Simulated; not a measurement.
Rock-salt NaBr, treated with r²SCAN-D4 (plane waves, PAW).

Run with plane-wave cutoff 560 eV, 10×10×10 k mesh, Fermi–Dirac smearing 0.01 eV, scalar-relativistic PAW data made under PBE.

The direct gap at Γ against volume; x = 100 ln(V/25.994 Å³). One gap is withheld.

```tsv
V (Å³/atom)	x	gap (eV)
24.434	-6.19	5.244
24.954	-4.08	5.167
25.474	-2.02	5.093
25.994	0.00	5.023
26.514	1.98	4.957
27.034	3.92	4.895
27.554	5.83	?
```

Fit a straight line to the rows shown, give the volume deformation potential and predict the withheld gap.

Means of the 6 rows: x̄ = -1.065, ȳ = 5.0632 eV. Σ(x − x̄)(y − ȳ) = -2.4727 and Σ(x − x̄)² = 71.524, so the slope is -0.0346 eV per unit of x, and dE_g/d ln V = -3.5 eV. At x = 5.83: 5.0632 + (-0.0346) × (5.83 − (-1.065)) = 4.825 eV. The run gives 4.835 eV, 0.010 eV above the line, as the curve bends the same way over all rows.

Measured, for comparison: band gap 7.1 eV (temperature not stated, not corrected to a static lattice; as tabulated in Aguado et al. (1998), arXiv:cond-mat/9809176).

Spin–orbit coupling is not included.
